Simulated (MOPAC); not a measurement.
Input file for MOPAC: PM6 on CH4 (SMILES C), a point of a bond scan (R = 2.178 Å).

```
PM6 1SCF PRECISE CHARGE=0 THREADS=1
CH4

C      0.00000000 1     0.00000000 1     0.00000000 1
H     -1.42004526 1    -0.54682738 1    -1.55878518 1
H      0.12630460 1     1.08176828 1     0.01282702 1
H     -0.37572555 1    -0.33314761 1     0.96653142 1
H      0.95944358 1    -0.47520698 1    -0.19996584 1
```

Program output:

```
*******************************************************************************
 **                                                                           **
 **                              MOPAC v23.2.5                                **
 **                                                                           **
 *******************************************************************************
 ** MOPAC's Digital Object Identifier: https://doi.org/10.5281/zenodo.6511958 **
 **                                                                           **
 ** Please cite the open-source release paper for use of this MOPAC version:  **
 ** J. E. Moussa and J. J. P. Stewart (2026)                                  **
 ** MOPAC: An open-source semiempirical molecular orbital program             **
 ** J. Open Source Softw., 11(119), 8025, https://doi.org/10.21105/joss.08025 **
 *******************************************************************************

                              PM6 CALCULATION RESULTS

 *******************************************************************************
 *  PM6        - The PM6 Hamiltonian to be used
 *
 *
 *
 *                 CHARGE ON SYSTEM = 0
 *
 *
 *
 *  PRECISE    - TIGHTER CRITERIA TO BE USED
 *  1SCF       - DO 1 SCF AND THEN STOP
 *  THREADS=1  - MULTI-THREADING NOT USED
 *  T=         - A TIME OF 172800.0 SECONDS REQUESTED
 *  DUMP=N     - RESTART FILE WRITTEN EVERY 7200.0 SECONDS REQUESTED
 *******************************************************************************
PM6 1SCF PRECISE CHARGE=0 THREADS=1
 CH4

   ATOM   CHEMICAL          X               Y               Z
  NUMBER   SYMBOL      (ANGSTROMS)     (ANGSTROMS)     (ANGSTROMS)

     1       C          0.00000000  *   0.00000000  *   0.00000000  *
     2       H         -1.42004526  *  -0.54682738  *  -1.55878518  *
     3       H          0.12630460  *   1.08176828  *   0.01282702  *
     4       H         -0.37572555  *  -0.33314761  *   0.96653142  *
     5       H          0.95944358  *  -0.47520698  *  -0.19996584  *



          CARTESIAN COORDINATES

    NO.       ATOM           X           Y           Z

     1         C          0.0000      0.0000      0.0000
     2         H         -1.4200     -0.5468     -1.5588
     3         H          0.1263      1.0818      0.0128
     4         H         -0.3757     -0.3331      0.9665
     5         H          0.9594     -0.4752     -0.2000

 General Reference for PM6:
 "Optimization of Parameters for Semiempirical Methods V: Modification of NDDO Approximations
 and Application to 70 Elements", J. J. P. Stewart, J. Mol. Mod., 13, 1173-1213 (2007)
 URL: https://link.springer.com/article/10.1007/s00894-007-0233-4

           Empirical Formula: C H4  =     5 atoms



      MOLECULAR POINT GROUP   :   C3v


      RHF CALCULATION, NO. OF DOUBLY OCCUPIED LEVELS = 4


 -------------------------------------------------------------------------------
 PM6 1SCF PRECISE CHARGE=0 THREADS=1
 CH4



     1SCF WAS SPECIFIED, SO BFGS WAS NOT USED
     SCF FIELD WAS ACHIEVED


                              PM6 CALCULATION
                                                       MOPAC v23.2.5 Linux




          FINAL HEAT OF FORMATION =        114.45920 KCAL/MOL =     478.89730 KJ/MOL


          COSMO AREA              =         63.23 SQUARE ANGSTROMS
          COSMO VOLUME            =         42.99 CUBIC ANGSTROMS

          IONIZATION POTENTIAL    =          8.849664 EV
          HOMO LUMO ENERGIES (EV) =         -8.850 -0.053
          NO. OF FILLED LEVELS    =          4
          MOLECULAR WEIGHT        =         16.0426         POINT GROUP:  C3v

          MOLECULAR DIMENSIONS (Angstroms)

            Atom       Atom       Distance
            H     4    H     2     2.74107
            H     3    H     5     1.77864
            H     3    H     2     1.42817


          SCF CALCULATIONS        =          1





   ATOM   CHEMICAL          X               Y               Z
  NUMBER   SYMBOL      (ANGSTROMS)     (ANGSTROMS)     (ANGSTROMS)

     1       C          0.00000000  *   0.00000000  *   0.00000000  *
     2       H         -1.42004526  *  -0.54682738  *  -1.55878518  *
     3       H          0.12630460  *   1.08176828  *   0.01282702  *
     4       H         -0.37572555  *  -0.33314761  *   0.96653142  *
     5       H          0.95944358  *  -0.47520698  *  -0.19996584  *

                             CARTESIAN COORDINATES

   1    C        0.000000000     0.000000000     0.000000000
   2    H       -1.420045260    -0.546827380    -1.558785180
   3    H        0.126304600     1.081768280     0.012827020
   4    H       -0.375725550    -0.333147610     0.966531420
   5    H        0.959443580    -0.475206980    -0.199965840


           Empirical Formula: C H4  =     5 atoms



      MOLECULAR POINT GROUP   :   C3v


                  EIGENVALUES
 -22.82041 -13.11315 -13.11315  -8.84966  -0.05268   6.49366   6.49366   7.33734


              NET ATOMIC CHARGES AND DIPOLE CONTRIBUTIONS

  ATOM NO.   TYPE          CHARGE      No. of ELECS.   s-Pop       p-Pop
    1          C          -0.588447        4.5884     1.16227     3.42618
    2          H           0.176888        0.8231     0.82311
    3          H           0.137186        0.8628     0.86281
    4          H           0.137186        0.8628     0.86281
    5          H           0.137186        0.8628     0.86281
 DIPOLE           X         Y         Z       TOTAL
 POINT-CHG.    -0.739    -0.284    -0.811     1.133
 HYBRID         0.207     0.080     0.227     0.317
 SUM           -0.532    -0.205    -0.584     0.816


          ATOMIC ORBITAL ELECTRON POPULATIONS

     Atom    s        px        py        pz
    1  C   1.16227   1.13875   1.15182   1.13561
    2  H   0.82311
    3  H   0.86281
    4  H   0.86281
    5  H   0.86281

 **********************
 *                    *
 * JOB ENDED NORMALLY *
 *                    *
 **********************




 == MOPAC DONE ==
```

The run finished.

Cost: around 0.020 core-seconds (rough).
